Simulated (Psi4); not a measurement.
**A workflow on C2H3FO (acetyl fluoride)**

Wanted: a structure relaxation (B3LYP-D3(BJ)/def2-SVP), then vibrational wavenumbers of C2H3FO (acetyl fluoride). 

The results are computed with Psi4 1.11.

**What was measured.**

NIST CCCBDB quotes, for the gas: dipole moment 2.96 D.

The results are compared with them further down.

## 1. Starting point

The species is C2H3FO (7 atoms), meant as a singlet with charge 0. As SMILES, `CC(=O)F`. All atoms were displaced at random from a relaxed shape. The run starts from this shape.

Bond lengths: C1–C2 1.608 Å, C2–O3 1.054 Å, C2–F4 1.351 Å, C1–H5 1.010 Å, C1–H6 1.206 Å, C1–H7 1.017 Å. Angles: C1–C2–O3 129.7°, C1–C2–F4 111.1°, O3–C2–F4 118.3°, C2–C1–H5 107.5°, C2–C1–H6 98.1°, C2–C1–H7 111.5°, H5–C1–H6 110.2°, H5–C1–H7 115.8°, H6–C1–H7 112.2°.

## 2. A geometry optimisation at B3LYP-D3(BJ)/def2-SVP (density fitting) (run 1)

File c2h3fo.in:

```
memory 1.6 GB

molecule geom {
  0 1
  C
  C 1 r2
  O 2 r3 1 a3
  F 2 r4 3 a4 1 d4
  H 1 r5 2 a5 3 d5
  H 1 r6 5 a6 2 d6
  H 1 r7 5 a7 6 d7

  r2 = 1.60781
  r3 = 1.054232
  a3 = 129.65005
  r4 = 1.350613
  a4 = 118.26297
  d4 = -167.35093
  r5 = 1.010014
  a5 = 107.5332
  d5 = 13.0661
  r6 = 1.206007
  a6 = 110.17815
  d6 = -105.87136
  r7 = 1.016641
  a7 = 115.82152
  d7 = -128.63736
}

set basis def2-SVP
set geom_maxiter 60

energy_value = optimize("b3lyp-d3bj")
```

Command:

```sh
$ psi4 -n 1 c2h3fo.in c2h3fo.out
```

c2h3fo.out:

```text
[...]
  Running in c1 symmetry.
[...]
  Nuclear repulsion =  121.365304356961246
[...]
  Multiplicity = 1
[...]
  Nalpha       = 16
  Nbeta        = 16
[...]
    Number of basis functions: 71
[...]
   @DF-RKS iter   1:  -252.59059158004825   -1.42781e-02   1.07854e-02 ADIIS/DIIS
[...]
   @DF-RKS iter   7:  -252.91134249709464   -1.27898e-12   6.62177e-09 DIIS
[...]
    Orbital Energies [Eh]
    ---------------------
    Doubly Occupied:
       1A    -24.707469     2A    -19.153372     3A    -10.354214
       4A    -10.223280     5A     -1.224232     6A     -1.063354
       7A     -0.770489     8A     -0.606280     9A     -0.519591
      10A     -0.509909    11A     -0.492695    12A     -0.436479
      13A     -0.429452    14A     -0.397541    15A     -0.374833
      16A     -0.312096
[...]
  @DF-RKS Final Energy:  -252.91134249709464
   => Energetics <=
    Nuclear Repulsion Energy =            118.5864726940038594
    One-Electron Energy =                -581.8434449293055195
    Two-Electron Energy =                 235.4078349828871808
    DFT Exchange-Correlation Energy =     -25.0564905864622567
    Empirical Dispersion Energy =          -0.0057146582179288
    VV10 Nonlocal Energy =                  0.0000000000000000
    Total Energy =                       -252.9113424970946369
[...]
 Multipole Moments:
 ------------------------------------------------------------------------------------
     Multipole            Electronic (a.u.)      Nuclear  (a.u.)        Total (a.u.)
 ------------------------------------------------------------------------------------
 L = 1.  Multiply by 2.5417464519 to convert [e a0] to [Debye]
 Dipole X            :         -0.0003293            0.0007191            0.0003898
 Dipole Y            :          1.6547659           -1.4372467            0.2175192
 Dipole Z            :          4.5408682           -5.6205104           -1.0796422
 Magnitude           :                                                    1.1013365
[...]
  -Total Gradient:
     Atom            X                  Y                   Z
    ------   -----------------  -----------------  -----------------
       1       -0.000095091463    -0.000063601178    -0.000002909746
       2        0.000010965658    -0.000044172687    -0.000013471695
       3        0.000001531456    -0.000053431278     0.000029006981
       4       -0.000007186573    -0.000028628791     0.000038159750
       5        0.000025512879    -0.000007657216    -0.000006512389
       6        0.000028473570     0.000008793286     0.000028639653
       7        0.000035388093     0.000006821987    -0.000001575032
[...]
    Final optimized geometry and variables:
    Molecular point group: c1
    Full point group: C1
    Geometry (in Angstrom), charge = 0, multiplicity = 1:
    C
    C             1          r2
    O             2          r3      1          a3
    F             2          r4      3          a4      1          d4
    H             1          r5      2          a5      3          d5
    H             1          r6      5          a6      2          d6
    H             1          r7      5          a7      6          d7
    a3        =  128.9523323061
    a4        =  120.4961408114
    a5        =  110.0511843945
[...]
```

Standard output:

```text
Optimizer: Optimization complete!
```

Wall time 30 s (1 thread of Intel Xeon 6975P-C (Granite Rapids), shared host); peak memory 0.56 GiB.

Steps, from the record of the run:

| step | energy from the first frame kept (eV) | largest force (eV/Å) |
| --- | --- | --- |
| 0 | 0.0000 | 19.6464 |
| 1 | -1.6030 | 5.9543 |
| 2 | -1.7874 | 1.8218 |
| 3 | -1.6157 | 2.7533 |
| 4 | -1.7654 | 1.2706 |
| 5 | -1.8111 | 0.2553 |
| 6 | -1.8126 | 0.0970 |
| 7 | -1.8127 | 0.0284 |
| 8 | -1.8128 | 0.0059 |

After the run. Bond lengths: C1–C2 1.499 Å, C2–O3 1.185 Å, C2–F4 1.355 Å, C1–H5 1.096 Å, C1–H6 1.101 Å, C1–H7 1.101 Å. Angles: C1–C2–O3 129.0°, C1–C2–F4 110.6°, O3–C2–F4 120.5°, C2–C1–H5 110.1°, C2–C1–H6 109.5°, C2–C1–H7 109.5°, H5–C1–H6 110.3°, H5–C1–H7 110.3°, H6–C1–H7 107.1°.

## 3. Vibrational wavenumbers at B3LYP-D3(BJ)/def2-SVP (density fitting) (run 2)

File c2h3fo.inp:

```
memory 1.6 GB

molecule m {
  0 1
  C
  C 1 1.498564
  O 2 1.184825 1 128.95231
  F 2 1.355269 3 120.49618 1 -179.9854
  H 1 1.096078 2 110.05119 3 0.16558
  H 1 1.100919 5 110.33722 2 -120.97817
  H 1 1.101072 5 110.28068 6 -118.11864
  units angstrom
}

set t 600.0
set rotational_symmetry_number 1

frequency("b3lyp-d3bj/def2-SVP")
```

Command:

```sh
$ psi4 c2h3fo.inp c2h3fo.out -n 1
```

c2h3fo.out, shortened:

```text
[...]
  Running in c1 symmetry.
[...]
  Nuclear repulsion =  118.586432412743974
[...]
  Multiplicity = 1
[...]
  Nalpha       = 16
  Nbeta        = 16
[...]
    Number of basis functions: 71
[...]
   @DF-RKS iter   1:  -252.67501194370229   -2.29919e-01   1.03427e-02 ADIIS/DIIS
[...]
   @DF-RKS iter  12:  -252.91134146226676   -2.84217e-13   1.49398e-09 DIIS
[...]
  @DF-RKS Final Energy:  -252.91134146226676
   => Energetics <=
    Nuclear Repulsion Energy =            118.5864347353582104
    One-Electron Energy =                -581.8433649254235434
    Two-Electron Energy =                 235.4077924738912486
    DFT Exchange-Correlation Energy =     -25.0564890894496379
    Empirical Dispersion Energy =          -0.0057146566430910
    VV10 Nonlocal Energy =                  0.0000000000000000
    Total Energy =                       -252.9113414622667619
[...]
 Multipole Moments:
 ------------------------------------------------------------------------------------
     Multipole            Electronic (a.u.)      Nuclear  (a.u.)        Total (a.u.)
 ------------------------------------------------------------------------------------
[...]
  -Total Gradient:
     Atom            X                  Y                   Z
    ------   -----------------  -----------------  -----------------
       1       -0.000629494847    -0.000060562166    -0.000002727152
       2       -0.000213801657    -0.000042195374    -0.000014102872
       3        0.000037029401    -0.000054846290     0.000029770396
       4        0.000017138899    -0.000028396188     0.000038170238
       5        0.000098854170    -0.000008408110    -0.000006765181
       6        0.000341479297    -0.000140470431     0.000292030466
       7        0.000348321001     0.000153003331    -0.000265035808
[...]
  ==> Harmonic Vibrational Analysis <==
[...]
  Freq [cm^-1]                 134.3541            414.5721            567.2690
[...]
  IR activ [km/mol]             0.4603              0.1038              5.2927
[...]
  Freq [cm^-1]                 610.1978            859.5262           1000.0327
[...]
  IR activ [km/mol]            18.5085             42.3263             27.1863
[...]
  Freq [cm^-1]                1055.1272           1225.0077           1384.7732
[...]
  Freq [cm^-1]                1437.3116           1447.1775           1951.6434
[...]
  Freq [cm^-1]                3052.8912           3131.3682           3183.1324
[...]
```

Standard output:

```text
Warning: used thermodynamics relations inappropriate for low-frequency modes: ['134.3541' '414.5721' '567.2690' '610.1978']
```

Run time: 2.2 min. Hardware: 1 thread of Intel Xeon 6975P-C (Granite Rapids), shared host; peak memory 0.54 GiB.

## 4. Results

```
                                                                            quantity             value
                               run 1, B3LYP-D3(BJ)/def2-SVP: total energy at the end     -252.91134 Eh
                                         run 1, B3LYP-D3(BJ)/def2-SVP: dipole moment            2.80 D
                                           run 1, B3LYP-D3(BJ)/def2-SVP: HOMO energy          -8.49 eV
                                           run 1, B3LYP-D3(BJ)/def2-SVP: LUMO energy          -0.50 eV
                                         run 1, B3LYP-D3(BJ)/def2-SVP: HOMO–LUMO gap           7.99 eV
                                     run 1, B3LYP-D3(BJ)/def2-SVP: dispersion energy     -15.00 kJ/mol
                            run 2, B3LYP-D3(BJ)/def2-SVP: lowest harmonic wavenumber          134 cm⁻¹
                           run 2, B3LYP-D3(BJ)/def2-SVP: highest harmonic wavenumber         3183 cm⁻¹
                                     run 2, B3LYP-D3(BJ)/def2-SVP: zero-point energy      128.3 kJ/mol
run 2, B3LYP-D3(BJ)/def2-SVP: ideal-gas entropy at 600 K (symmetry number 1 as used)  80.6 cal/(mol K)
```

The optimisation (run 1, B3LYP-D3(BJ)/def2-SVP) took 9 steps and changed the energy by -1.813 eV. All 15 modes (run 2, B3LYP-D3(BJ)/def2-SVP) are real, so the shape is a minimum at this level. Experiment gives 2.96 D for the dipole moment (NIST CCCBDB), so the computed value is 0.16 D (5 %) too low.
